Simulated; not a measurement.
Data sheet: AlN (DFT)

AlN:
```xyz
2
Lattice="0.0000 2.1886 2.1886 2.1886 0.0000 2.1886 2.1886 2.1886 0.0000" Properties=species:S:1:pos:R:3 pbc="T T T"
Al     0.0000     0.0000     0.0000
N      1.0943     1.0943     1.0943
```

Space group F-43m (No. 216), zinc blende; conventional cell a = b = c = 4.377 Å, α = β = γ = 90.00°.

Method: plane-wave PAW PBEsol. The cell and atoms are relaxed at this level. Other levels are named where they apply.

### Cell and energy

- Volume per atom = 10.48 Å³
- Density = 3.25 g/cm³
- Formation energy from the elements (no fitted shifts) = -1.44 eV/atom

### Electronic structure

- Band gap = 3.19 eV (indirect)
- Valence-band maximum = at Γ
- Conduction-band minimum = at X (3 equivalent valleys)
- Smallest direct gap on the standard path = 4.06 eV
- Electron effective mass = 0.32, 0.32, 0.52 mₑ (principal values)
- Hole effective mass, band 1 of 3 at the edge = 1.4 along [100], 4.3 along [111] (mₑ)
- Hole effective mass, band 2 of 3 at the edge = 1.4 along [100], 1.4 along [110], 4.3 along [111] (mₑ)
- Hole effective mass, band 3 of 3 at the edge = 0.31 along [100], 0.25 along [110], 0.24 along [111] (mₑ)
- HSE06 gap on the PBEsol cell = 4.55 eV

### Mechanics

* **Bulk modulus (Birch–Murnaghan fit)**: 200 GPa
* **Pressure derivative B′**: 3.9
* **Elastic constants (relaxed ions, GPa)**: C11 = 286, C12 = 158, C44 = 179
* **Mechanical stability**: stable (all eigenvalues of C positive)
* **Hill bulk and shear moduli**: 201 and 119 GPa
* **Young's modulus**: 298 GPa
* **Poisson's ratio**: 0.25
* **Debye temperature from the elastic constants**: 914 K
* **Piezoelectric stress constants (proper, relaxed ions, C/m²)**: e14 = e25 = e36 = 0.58

### Dielectric response

* **Electronic dielectric constant ε∞ (DFPT)**: 4.65
* **Static dielectric constant ε0 (ions relaxed, cell fixed)**: 8.56
* **Born charges (a third of the trace)**: Al +2.55, N -2.55 e

### Phonons

- Highest zone-centre frequency (without LO–TO term): 649 cm⁻¹
- Zone-centre stability: no imaginary mode at Γ
- Dynamical stability on the path: stable (no imaginary branch)
- Zero-point energy: 95.9 meV/atom
- Vibrational entropy at 300 K: 10.5 J/(K·mol of atoms)

Measured values beside these (the calculation is for a static lattice, so differences also hold thermal and zero-point effects unless the basis says static lattice):

| quantity | measured | PBEsol | basis and source |
|---|---|---|---|
| gap (eV) | 5.34 | 3.19; HSE06 4.55 | temperature not stated; as given in Daiki Deguchi, Kazunori Sato, Hiori Kino et al., Japanese Journal of Applied Physics (2016), arXiv:1512.06930 |

The PBEsol relaxation kept the symmetry of its start. Signs of piezoelectric constants follow the polarity of the cell as given. The references are the lowest solids computed at this level, not always the standard phases (solids in place of the gases).

Potentials: the earlier of the program's two PAW sets. The files were generated under PBE; for other functionals the program regenerates the frozen cores, and for LDA and PBEsol the local potential too.
